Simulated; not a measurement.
**MgH3− (singlet): one geometry, many settings at scale of all distances = 1.493**

What do other methods and options give for MgH3− (singlet) at this geometry, and how long do they take?

The runs use an electronic-structure code, Gaussian basis; the settings change from run to run.

18 further runs of the same task are left out: 8 for a known fault of the program, 9 that didn't finish, 1 set aside as unsound or not needed. Runs told in other sessions of the task aren't counted.

### 1 What is computed

The geometry derives from a PBE0/def2-TZVPD stationary point (not a proven minimum). All distances are scaled together.

4 atoms, charge -1, spin multiplicity 1.

Atoms are counted from 1 here; the program's logs count them from 0.

No contacts short enough for the rule that draws bonds.

### 2 CCSD(T) on UHF/6-31++G**

Contents of in.yaml:

```yaml
crystal:
  periodic: [false, false, false]
  atoms:
    - {symbol: Mg, position_ang: [0.000000, 0.000000, 0.000000]}
    - {symbol: H, position_ang: [2.701278, 0.021306, 0.009406]}
    - {symbol: H, position_ang: [-1.369082, 2.328735, -0.007166]}
    - {symbol: H, position_ang: [-1.332196, -2.350041, -0.002240]}
basis:
  gaussian: {orbitals: "6-31++G**"}
total_charge: -1
magnetization: {spin_polarized: true, initial_magnetization: 0}
correlation: {method: ccsd_t, electrons: valence}
scf: {lower_state_search: light}
```

Started as:

```sh
$ dft run in.yaml --threads 1 --pin off --events-out ev --progress --plain --max-ram 2393MiB
```

Log, cut to the lines that bear on the results:

```text
Functional definition: HF
  name "HF"
  cite "Fock, Z. Phys. 61, 126 (1930) doi:10.1007/BF01340294"
  parent pbe
[...]
341 factors; integrals over basis functions are off by at most 5.8e-4 eV
[...]
mean field -5474.05940938 eV, -201.1679728440 hartree, gradient 1.6e-6 eV, S^2 0.396898; 14 other end points of the search recorded, 0 dependent functions left out
determinant -5474.05940938 eV, -201.1679728440 hartree, with singles and doubles -5476.77834451 eV, -201.2678918669 hartree
determinant -5472.04448644 eV, -201.0939257917 hartree, with singles and doubles -5473.69682652 eV, -201.1546481696 hartree
determinant -5471.73714053 eV, -201.0826310379 hartree, with singles and doubles -5473.88001958 eV, -201.1613803905 hartree
determinant -5471.42318880 eV, -201.0710935247 hartree, with singles and doubles -5472.80924137 eV, -201.1220300170 hartree
determinant -5471.16984704 eV, -201.0617833867 hartree, with singles and doubles -5474.03121905 eV, -201.1669368684 hartree
determinant -5470.97427571 eV, -201.0545962728 hartree, with singles and doubles -5473.61093427 eV, -201.1514916876 hartree
determinant -5474.00786127 eV, -201.1660784860 hartree, with singles and doubles -5476.82260472 eV, -201.2695183997 hartree
1 core orbitals not correlated: weight in the atoms' cores, before any rotation towards them, 1.000 or more for the frozen orbitals, at most 0.000 for the correlated occupied ones
reference -5474.05940938 eV, -201.1679728440 hartree; 7, 7 occupied and 33, 33 virtual orbitals, 341 factors
second order -1.65853575 eV of doubles, -0.00000000 eV of singles
cycle   1  -2.66984157 eV  change   -1.7e-1 eV  update   2.7e-2
[...]
cycle  11  -2.69186800 eV  change   -4.3e-6 eV  update   1.7e-5
perturbative correction -0.07378774 eV, -0.0027116493 hartree
Total energy: -5476.82506512 eV, -201.2696088177 hartree
```

Run time: 3.1 s. Hardware: 1 thread of Arm Neoverse V1, shared host.

From the report: ⟨S²⟩ of the determinant 0.397 (pure singlet: 0.00); correlation -2.7657 eV; T1 0.067; largest double amplitude 0.09.

### 3 CCSD on RHF/6-31++G**

in.yaml, as its differences from that of step 2:

```diff
@@ -10,4 +10,4 @@
 total_charge: -1
-magnetization: {spin_polarized: true, initial_magnetization: 0}
-correlation: {method: ccsd_t, electrons: valence}
-scf: {lower_state_search: light}
+magnetization: {spin_polarized: false}
+correlation: {method: ccsd, electrons: all}
+output: {forces: true}
```

The command is unchanged.

Log, cut to the lines that bear on the results:

```text
Functional definition: HF
  name "HF"
  cite "Fock, Z. Phys. 61, 126 (1930) doi:10.1007/BF01340294"
  parent pbe
[...]
341 factors; integrals over basis functions are off by at most 5.8e-4 eV
[...]
mean field -5474.00786127 eV, -201.1660784860 hartree, gradient 1.3e-6 eV, S^2 0.000000; 0 other end points of the search recorded, 0 dependent functions left out; unrestricted orbitals would lower it
reference -5474.00786127 eV, -201.1660784860 hartree; 8, 8 occupied and 33, 33 virtual orbitals, 341 factors
second order -1.93539374 eV of doubles, -0.00000000 eV of singles
cycle   1  -2.35133270 eV  change   -4.2e-1 eV  update   9.3e-2
[...]
cycle  12  -2.76257430 eV  change   -1.4e-6 eV  update   2.0e-6
[...]
Total energy: -5476.77043557 eV, -201.2676012189 hartree
Atom 0 at     0.000000     0.000000     0.000000 Å, force    -0.000001     0.000000    -0.000000 eV/Å
Atom 1 at     2.701278     0.021306     0.009406 Å, force    -1.467909    -0.011578    -0.005111 eV/Å
Atom 2 at    -1.369082     2.328735    -0.007166 Å, force     0.743977    -1.265465     0.003894 eV/Å
Atom 3 at    -1.332196    -2.350041    -0.002240 Å, force     0.723933     1.277043     0.001217 eV/Å
Dipole moment:    -0.000000    -0.000000    -0.000000 e Å
```

It took 0.96 s on 1 thread of Arm Neoverse V1, shared host.

From the report: correlation -2.7626 eV; T1 0.024; largest double amplitude 0.09.

### 4 MP2 on UHF/6-31++G**

in.yaml, as its differences from that of step 3:

```diff
@@ -10,4 +10,5 @@
 total_charge: -1
-magnetization: {spin_polarized: false}
-correlation: {method: ccsd, electrons: all}
+magnetization: {spin_polarized: true, initial_magnetization: 0}
+hamiltonian: {pseudopotentials: {relativity: none}}
+correlation: {method: mp2, electrons: outside_noble_gas}
 output: {forces: true}
```

Launched as before.

Log, cut to the lines that bear on the results:

```text
Functional definition: HF
  name "HF"
  cite "Fock, Z. Phys. 61, 126 (1930) doi:10.1007/BF01340294"
  parent pbe
[...]
341 factors; integrals over basis functions are off by at most 5.8e-4 eV
[...]
mean field -5474.05940938 eV, -201.1679728440 hartree, gradient 1.6e-6 eV, S^2 0.396898; 8 other end points of the search recorded, 0 dependent functions left out
5 core orbitals not correlated: weight in the atoms' cores, before any rotation towards them, 1.000 or more for the frozen orbitals, at most 0.000 for the correlated occupied ones
reference -5474.05940938 eV, -201.1679728440 hartree; 3, 3 occupied and 33, 33 virtual orbitals, 341 factors
second order -1.49488079 eV of doubles, -0.00000000 eV of singles
[...]
Total energy: -5475.55429018 eV, -201.2229087000 hartree
Atom 0 at     0.000000     0.000000     0.000000 Å, force     0.054971     0.000434     0.000191 eV/Å
Atom 1 at     2.701278     0.021306     0.009406 Å, force    -2.186749    -0.017248    -0.007614 eV/Å
Atom 2 at    -1.369082     2.328735    -0.007166 Å, force     1.080627    -1.860944     0.005680 eV/Å
Atom 3 at    -1.332196    -2.350041    -0.002240 Å, force     1.051152     1.877758     0.001743 eV/Å
Dipole moment:    -0.124480    -0.000982    -0.000433 e Å
```

Run time: 0.6 s. Hardware: 1 thread of Arm Neoverse V1, shared host.

From the report: ⟨S²⟩ of the determinant 0.397 (pure singlet: 0.00).

### 5 CISD/def2-SVP

Contents of in.yaml:

```yaml
crystal:
  periodic: [false, false, false]
  atoms:
    - {symbol: Mg, position_ang: [0.000000, 0.000000, 0.000000]}
    - {symbol: H, position_ang: [2.701278, 0.021306, 0.009406]}
    - {symbol: H, position_ang: [-1.369082, 2.328735, -0.007166]}
    - {symbol: H, position_ang: [-1.332196, -2.350041, -0.002240]}
basis:
  gaussian: {orbitals: def2-SVP}
total_charge: -1
correlation: {active_space: {ras: {orbitals: [7, 0, 25], electrons: 14, max_holes: 2, max_particles: 2}, fixed_orbitals: true}}
```

Same command.

Log:

```text
Functional definition: HF
  name "HF"
  cite "Fock, Z. Phys. 61, 126 (1930) doi:10.1007/BF01340294"
  parent pbe
  exchange = exact_x
  correlation = 0
297 factors; integrals over basis functions are off by at most 4.5e-4 eV
mean field evaluation 1: about -5471.2704 eV, gradient 8.6e0 eV
mean field evaluation 2: about -5471.2734 eV, gradient 8.6e0 eV
mean field evaluation 4: about -5472.1869 eV, gradient 6.2e-1 eV
mean field evaluation 8: about -5472.1932 eV, gradient 1.1e-4 eV
mean field -5472.19317256 eV, -201.0993899059 hartree, gradient 5.5e-7 eV, S^2 0.000000; 0 other end points of the search recorded, 0 dependent functions left out
reference -5472.19317256 eV, -201.0993899059 hartree; 8, 8 occupied and 25, 25 virtual orbitals, 297 factors
state -5474.88778573 eV, -201.1984151132 hartree
Total energy: -5474.88778573 eV, -201.1984151132 hartree
```

Wall time 0.87 s (1 thread of Arm Neoverse V1, shared host).

From the report: 12,040 determinants.

### 6 CCSDTQ/6-31G*

in.yaml, as its differences from that of step 5:

```diff
@@ -8,4 +8,7 @@
 basis:
-  gaussian: {orbitals: def2-SVP}
+  gaussian: {orbitals: "6-31G*"}
 total_charge: -1
-correlation: {active_space: {ras: {orbitals: [7, 0, 25], electrons: 14, max_holes: 2, max_particles: 2}, fixed_orbitals: true}}
+magnetization: {spin_polarized: false}
+hamiltonian: {xc: {name: PBE0}}
+correlation: {method: ccsdtq, electrons: outside_noble_gas, diis_vectors: 1}
+accuracy: high
```

The command is unchanged.

Log, cut to the lines that bear on the results:

```text
Functional definition: PBE0
  name "PBE0"
  cite "Adamo & Barone, J. Chem. Phys. 110, 6158 (1999) doi:10.1063/1.478522"
  cite "Perdew, Burke & Ernzerhof, Phys. Rev. Lett. 77, 3865 (1996) doi:10.1103/PhysRevLett.77.3865"
  parent pbe
[...]
445 factors; integrals over basis functions are off by at most 4.6e-9 eV
[...]
mean field -5485.64596839 eV, -201.5937710338 hartree, gradient 1.3e-8 eV, S^2 0.000000; 0 other end points of the search recorded, 0 dependent functions left out
5 core orbitals not correlated: weight in the atoms' cores, before any rotation towards them, 1.000 or more for the frozen orbitals, at most 0.000 for the correlated occupied ones
reference -5473.27970915 eV, -201.1393193889 hartree; 3, 3 occupied and 17, 17 virtual orbitals, 445 factors
second order -1.69703416 eV of doubles, -0.16869568 eV of singles
cycle   1  -2.23108083 eV  change   -3.7e-1 eV  update   9.7e-2
[...]
cycle  55  -2.72611879 eV  change   6.2e-12 eV  update  2.4e-10
Total energy: -5476.00582794 eV, -201.2395024066 hartree
```

It took 11 s on 1 thread of Arm Neoverse V1, shared host.

From the report: correlation -2.7261 eV; T1 0.017; largest double amplitude 0.15. The orbitals are Kohn-Sham ones, so correlation energy and T1 don't compare with those on Hartree-Fock orbitals.

### 7 The runs in one table

| level | correlated | functions | energy (eV) | time |
| --- | --- | --- | --- | --- |
| CCSD(T) on UHF/6-31++G** | valence | 41 | -5476.8251 | 3.1 s |
| CCSD on RHF/6-31++G** | all | 41 | -5476.7704 | 0.96 s |
| MP2 on UHF/6-31++G** | outside noble gas | 41 | -5475.5543 | 0.6 s |
| CISD/def2-SVP | valence | 33 | -5474.8878 | 0.87 s |
| CCSDTQ/6-31G* (on PBE0 orbitals) | outside noble gas | 25 | -5476.0058 | 11 s |

### 8 What came out

| quantity | value |
| --- | --- |
| runs | 5 |
| quickest | MP2 on UHF/6-31++G**, 0.6 s |
| slowest | CCSDTQ/6-31G* (on PBE0 orbitals), 11 s |

**Reading.** Total energies in different bases, with other cores or another treatment of relativity can't be set against each other. CCSDTQ/6-31G* (on PBE0 orbitals) took 18 times as long as MP2 on UHF/6-31++G**; the jobs differ in more than the method.
